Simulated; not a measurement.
# AlNH (quartet): the correlation ladder at distance Al1–N2 = 4.280 Å, 6-31G, part 2 of 2

Gaussian basis; 6-31G, core rule «outside noble gas», up to 6 orbitals frozen. Earlier steps stand in the parts before.

### Step 11. CASSCF and MRCISD+Q, 5 electrons in 5 orbitals

in.yaml

```yaml
crystal:
  periodic: [false, false, false]
  atoms:
    - {symbol: Al, position_ang: [0.000000, 0.087335, 2.977972]}
    - {symbol: N, position_ang: [0.000000, 0.429832, -1.288302]}
    - {symbol: H, position_ang: [0.000000, -0.517166, -1.689669]}
basis:
  gaussian: {orbitals: 6-31G}
magnetization: {spin_polarized: false, initial_magnetization: 3}
correlation: {method: fic_mrcisd_q, electrons: outside_noble_gas, active_space: {window: {electrons: 5, orbitals: 5}}}
```

Run with:

```bash
$ dft run in.yaml --threads 1 --pin off --events-out ev --progress --plain --max-ram 2560MiB --backend cpu
```

Output, shortened:

```text
Functional definition: HF
  name "HF"
  cite "Fock, Z. Phys. 61, 126 (1930) doi:10.1007/BF01340294"
  parent pbe
[...]
302 factors; integrals over basis functions are off by at most 3.6e-4 eV
[...]
mean field -8076.17144770 eV, -296.7938264772 hartree, gradient 2.5e-6 eV, S^2 3.750000; 10 other end points of the search recorded, 0 dependent functions left out
reference -8076.17144770 eV, -296.7938264772 hartree; 12, 9 occupied and 12, 15 virtual orbitals, 302 factors
state -8076.83029250 eV, -296.8180385771 hartree
contracted CI cycle   1: correlation 0.00000000 eV, 0.0000000000 hartree, residual 1.03e1 eV
contracted CI cycle   2: correlation -1.93250773 eV, -0.0710183491 hartree, residual 2.32e0 eV
contracted CI cycle   3: correlation -2.03557493 eV, -0.0748059988 hartree, residual 5.33e-1 eV
[...]
contracted CI cycle   2: correlation -2.22802272 eV, -0.0818783248 hartree, residual 1.96e0 eV
contracted CI cycle   3: correlation -2.33156813 eV, -0.0856835486 hartree, residual 5.29e-1 eV
contracted CI cycle   4: correlation -2.33905786 eV, -0.0859587907 hartree, residual 1.79e-1 eV
contracted CI cycle   5: correlation -2.33984339 eV, -0.0859876584 hartree, residual 5.30e-2 eV
contracted CI cycle   6: correlation -2.33990996 eV, -0.0859901049 hartree, residual 1.41e-2 eV
contracted CI cycle   7: correlation -2.33991452 eV, -0.0859902725 hartree, residual 4.40e-3 eV
contracted CI cycle   8: correlation -2.33991504 eV, -0.0859902918 hartree, residual 1.81e-3 eV
contracted CI cycle   9: correlation -2.33991518 eV, -0.0859902969 hartree, residual 1.24e-3 eV
state -8076.51807955 eV, -296.8065649630 hartree; corrected -8078.98635355 eV, -296.8972723594 hartree
state -8076.83029250 eV, -296.8180385771 hartree; corrected -8079.00085475 eV, -296.8978052686 hartree
Total energy: -8079.00085475 eV, -296.8978052686 hartree
```

Run time: 1.5 s. Hardware: 1 thread of AMD EPYC 7R13, shared host.

From the report: 17 determinants; active occupations 1.97, 1.00, 1.00, 1.00, 0.03.

### Step 12. CASSCF and NEVPT2, 5 electrons in 5 orbitals

Changes to in.yaml since step 11:

```diff
@@ -9,2 +9,2 @@
 magnetization: {spin_polarized: false, initial_magnetization: 3}
-correlation: {method: fic_mrcisd_q, electrons: outside_noble_gas, active_space: {window: {electrons: 5, orbitals: 5}}}
+correlation: {method: sc_nevpt2, electrons: outside_noble_gas, active_space: {window: {electrons: 5, orbitals: 5}}}
```

Same command.

Output, shortened:

```text
Functional definition: HF
  name "HF"
  cite "Fock, Z. Phys. 61, 126 (1930) doi:10.1007/BF01340294"
  parent pbe
[...]
302 factors; integrals over basis functions are off by at most 3.6e-4 eV
[...]
mean field -8076.17144770 eV, -296.7938264772 hartree, gradient 2.5e-6 eV, S^2 3.750000; 10 other end points of the search recorded, 0 dependent functions left out
reference -8076.17144770 eV, -296.7938264772 hartree; 12, 9 occupied and 12, 15 virtual orbitals, 302 factors
state -8076.83029250 eV, -296.8180385771 hartree
state -8076.83029250 eV, -296.8180385771 hartree; corrected -8078.36560723 eV, -296.8744603527 hartree
state -8076.51807955 eV, -296.8065649630 hartree
state -8076.51807955 eV, -296.8065649630 hartree; corrected -8078.32715939 eV, -296.8730474209 hartree
state -8076.83029250 eV, -296.8180385771 hartree; corrected -8078.36560723 eV, -296.8744603527 hartree
Total energy: -8078.36560723 eV, -296.8744603527 hartree
```

Run time: 0.82 s. Hardware: 1 thread of AMD EPYC 7R13, shared host.

From the report: 17 determinants; active occupations 1.97, 1.00, 1.00, 1.00, 0.03.

### Step 13. CASSCF and MRCISD+Q, 9 electrons in 9 orbitals

Changes to in.yaml since step 12:

```diff
@@ -9,2 +9,2 @@
 magnetization: {spin_polarized: false, initial_magnetization: 3}
-correlation: {method: sc_nevpt2, electrons: outside_noble_gas, active_space: {window: {electrons: 5, orbitals: 5}}}
+correlation: {method: fic_mrcisd_q, electrons: outside_noble_gas, active_space: {window: {electrons: 9, orbitals: 9}, shells: [{species: Al, l: s, shell: 3}, {species: Al, l: p, shell: 3}, {species: H, l: s, shell: 1}, {species: "N", l: s, shell: 2}, {species: "N", l: p, shell: 2}]}}
```

The command is unchanged.

Output, shortened:

```text
Functional definition: HF
  name "HF"
  cite "Fock, Z. Phys. 61, 126 (1930) doi:10.1007/BF01340294"
  parent pbe
[...]
488 factors; integrals over basis functions are off by at most 1.2e-7 eV
[...]
mean field -8076.17146316 eV, -296.7938270453 hartree, gradient 2.7e-6 eV, S^2 3.750000; 10 other end points of the search recorded, 0 dependent functions left out
reference -8076.17146316 eV, -296.7938270453 hartree; 12, 9 occupied and 12, 15 virtual orbitals, 488 factors
state -8077.54377424 eV, -296.8442585475 hartree
contracted CI cycle   1: correlation 0.00000000 eV, 0.0000000000 hartree, residual 9.63e0 eV
contracted CI cycle   2: correlation -1.32708286 eV, -0.0487693957 hartree, residual 2.06e0 eV
contracted CI cycle   3: correlation -1.39262669 eV, -0.0511780867 hartree, residual 4.05e-1 eV
contracted CI cycle   4: correlation -1.39576422 eV, -0.0512933892 hartree, residual 9.27e-2 eV
contracted CI cycle   5: correlation -1.39591504 eV, -0.0512989315 hartree, residual 1.98e-2 eV
contracted CI cycle   6: correlation -1.39592141 eV, -0.0512991658 hartree, residual 5.57e-3 eV
contracted CI cycle   7: correlation -1.39592193 eV, -0.0512991847 hartree, residual 1.33e-3 eV
state -8077.54377424 eV, -296.8442585475 hartree; corrected -8078.97552818 eV, -296.8968745342 hartree
Total energy: -8078.97552818 eV, -296.8968745342 hartree
Checks for a lower state left out: starts, orbital_swaps
```

Wall time 3.1 s (1 thread of AMD EPYC 7R13, shared host); peak memory 0.35 GiB.

From the report: 3,528 determinants; active occupations 2.00, 1.97, 1.91, 1.00, 1.00, 1.00, 0.04, 0.04, 0.03.

### Step 14. CASSCF and NEVPT2, 9 electrons in 9 orbitals

in.yaml

```yaml
crystal:
  periodic: [false, false, false]
  atoms:
    - {symbol: Al, position_ang: [0.000000, 0.087335, 2.977972]}
    - {symbol: N, position_ang: [0.000000, 0.429832, -1.288302]}
    - {symbol: H, position_ang: [0.000000, -0.517166, -1.689669]}
basis:
  gaussian: {orbitals: 6-31G}
magnetization: {spin_polarized: false, initial_magnetization: 3}
correlation: {method: sc_nevpt2, electrons: outside_noble_gas, active_space: {window: {electrons: 9, orbitals: 9}, shells: [{species: Al, l: s, shell: 3}, {species: Al, l: p, shell: 3}, {species: H, l: s, shell: 1}, {species: "N", l: s, shell: 2}, {species: "N", l: p, shell: 2}]}}
```

Launched as before.

Output, shortened:

```text
Functional definition: HF
  name "HF"
  cite "Fock, Z. Phys. 61, 126 (1930) doi:10.1007/BF01340294"
  parent pbe
[...]
488 factors; integrals over basis functions are off by at most 1.2e-7 eV
[...]
mean field -8076.17146316 eV, -296.7938270453 hartree, gradient 2.7e-6 eV, S^2 3.750000; 10 other end points of the search recorded, 0 dependent functions left out
reference -8076.17146316 eV, -296.7938270453 hartree; 12, 9 occupied and 12, 15 virtual orbitals, 488 factors
state -8077.54377424 eV, -296.8442585475 hartree
state -8077.54377424 eV, -296.8442585475 hartree; corrected -8078.59963090 eV, -296.8830605641 hartree
Total energy: -8078.59963090 eV, -296.8830605641 hartree
Checks for a lower state left out: starts, orbital_swaps
```

Run time: 1.8 s. Hardware: 1 thread of AMD EPYC 7R13, shared host.

From the report: 3,528 determinants; active occupations 2.00, 1.97, 1.91, 1.00, 1.00, 1.00, 0.04, 0.04, 0.03.

### Step 15. Full CI

in.yaml

```yaml
crystal:
  periodic: [false, false, false]
  atoms:
    - {symbol: Al, position_ang: [0.000000, 0.087335, 2.977972]}
    - {symbol: N, position_ang: [0.000000, 0.429832, -1.288302]}
    - {symbol: H, position_ang: [0.000000, -0.517166, -1.689669]}
basis:
  gaussian: {orbitals: 6-31G}
magnetization: {spin_polarized: false, initial_magnetization: 3}
correlation: {method: fci, electrons: outside_noble_gas}
```

Run with:

```bash
$ dft run in.yaml --threads 2 --pin off --events-out ev --progress --plain --max-ram 15360MiB --backend cuda --devices 0, --max-vram 18GiB
```

Output, shortened:

```text
Functional definition: HF
  name "HF"
  cite "Fock, Z. Phys. 61, 126 (1930) doi:10.1007/BF01340294"
  parent pbe
[...]
488 factors; integrals over basis functions are off by at most 1.2e-7 eV
[...]
mean field -8076.17146316 eV, -296.7938270453 hartree, gradient 2.7e-6 eV, S^2 3.750000; 10 other end points of the search recorded, 0 dependent functions left out
[...]
determinant -8076.17146316 eV, -296.7938270453 hartree, with singles and doubles -8078.95700349 eV, -296.8961937646 hartree
determinant -8076.15893573 eV, -296.7933666708 hartree, with singles and doubles -8078.94490742 eV, -296.8957492422 hartree
determinant -8076.17146316 eV, -296.7938270453 hartree, with singles and doubles -8078.95725134 eV, -296.8962028729 hartree
determinant -8076.15893573 eV, -296.7933666708 hartree, with singles and doubles -8078.94514942 eV, -296.8957581353 hartree
6 core orbitals not correlated: weight in the atoms' cores, before any rotation towards them, 1.000 or more for the frozen orbitals, at most 0.000 for the correlated occupied ones
reference -8076.17146316 eV, -296.7938270453 hartree; 6, 3 occupied and 12, 15 virtual orbitals, 488 factors
state -8078.97992684 eV, -296.8970361819 hartree
Total energy: -8078.97992684 eV, -296.8970361819 hartree
```

Wall time 5 s (1 × H100 (card shared with other runs) with 2 threads of AMD EPYC 7R13, shared host); peak host memory 0.81 GiB.

From the report: 7,588,672 determinants, symmetry A''.

### Step 16. How many determinants matter

Natural occupations of the FCI state about the gap (report; correlated orbitals 1 to 10): 1.983, 1.966, 1.906, 0.998, 0.994, 0.994, 0.042, 0.041, 0.032, 0.012. The count of effectively unpaired electrons, Σ n²(2 − n)², is 3.06; a single determinant of this spin has 3.

### Step 17. All levels against the top one

The yardstick is full CI for this spin, exact in this basis with these frozen cores. Rows without a time come out of other runs: HF, MP2 and CCSD of CCSD(T), CCSDT of CCSDT(Q), CASSCF and MRCISD of the multireference runs.

Differences are taken before rounding.

```
          method  energy from the lowest RHF (kcal/mol)  from FCI (kcal/mol)        time
             RHF                                   0.00               +64.77            
             UHF                                  -2.89               +61.88            
            RMP2                                 -47.91               +16.85            
            UMP2                                 -48.63               +16.14            
            CISD                                 -61.00                +3.77       0.7 s
           RCCSD                                 -64.24                +0.52            
           UCCSD                                 -64.27                +0.50            
        RCCSD(T)                                 -64.60                +0.17       1.2 s
        UCCSD(T)                                 -64.62                +0.15       1.7 s
         BCCD(T)                                 -64.59                +0.17       1.2 s
          RCCSDT                                 -64.70                +0.06            
          UCCSDT                                 -64.73                +0.04            
       RCCSDT(Q)                                 -64.76                +0.01       3.5 s
       UCCSDT(Q)                                 -64.78                -0.02       4.1 s
         RCCSDTQ                                 -64.77                 0.00  35 s (GPU)
         UCCSDTQ                                 -64.79                -0.03  43 s (GPU)
     CASSCF pair                                 -15.19               +49.57            
     NEVPT2 pair                                 -50.60               +14.17      0.82 s
     MRCISD pair                                 -62.26                +2.50            
   MRCISD+Q pair                                 -65.25                -0.48       1.5 s
  CASSCF valence                                 -31.65               +33.12            
  NEVPT2 valence                                 -56.00                +8.77       1.8 s
  MRCISD valence                                 -63.84                +0.93            
MRCISD+Q valence                                 -64.66                +0.10       3.1 s
             FCI                                 -64.77                    0   5 s (GPU)
```

Some runs used a GPU and others CPU threads alone; cost is compared among the CPU runs only.

Among the levels timed on like hardware, those that no quicker one beats, quickest first: CISD (0.7 s, +3.77 kcal/mol); BCCD(T) (1.2 s, +0.17 kcal/mol); RCCSD(T) (1.2 s, +0.17 kcal/mol); UCCSD(T) (1.7 s, +0.15 kcal/mol); MRCISD+Q valence (3.1 s, +0.10 kcal/mol); RCCSDT(Q) (3.5 s, +0.01 kcal/mol).

### Step 18. Results

The summary covers parts 1 to 2.

```
                         quantity                                                                                                                                               value
         FCI below the RHF energy                                                                                                                                          -2.8085 eV
                    RMP2 from FCI                                                                                                                                     +16.85 kcal/mol
                    UMP2 from FCI                                                                                                                                     +16.14 kcal/mol
                   RCCSD from FCI                                                                                                                                      +0.52 kcal/mol
                RCCSD(T) from FCI                                                                                                                                      +0.17 kcal/mol
                UCCSD(T) from FCI                                                                                                                                      +0.15 kcal/mol
               RCCSDT(Q) from FCI                                                                                                                                      +0.01 kcal/mol
               UCCSDT(Q) from FCI                                                                                                                                      -0.02 kcal/mol
             NEVPT2 pair from FCI                                                                                                                                     +14.17 kcal/mol
           MRCISD+Q pair from FCI                                                                                                                                      -0.48 kcal/mol
          NEVPT2 valence from FCI                                                                                                                                      +8.77 kcal/mol
levels within 1 kcal/mol (43 meV)  RCCSD, UCCSD, RCCSD(T), UCCSD(T), BCCD(T), RCCSDT, UCCSDT, RCCSDT(Q), UCCSDT(Q), RCCSDTQ, UCCSDTQ, MRCISD+Q pair, MRCISD valence, MRCISD+Q valence
                    T1 diagnostic                                                                                                                                               0.016
   effectively unpaired electrons                                                                                                                                                3.06
```

RCCSD(T) misses by +0.17 kcal/mol, 0.3 % of the correlation energy. MRCISD+Q pair falls below full CI: the +Q correction isn't variational, and the cores differ from full CI's. One determinant dominates. Of the multireference levels listed MRCISD+Q valence comes nearest in total energy (+0.10 kcal/mol), which doesn't show that its space is the better one. These misses are within one basis, not against nature; the frozen cores of restricted and unrestricted runs differ, which can shift their rows.

For cost: RCCSDT(Q) gets within 0.01 kcal/mol in 3.5 s; the quickest level in the cost chart, CISD, takes 0.7 s and misses by 3.77 kcal/mol.
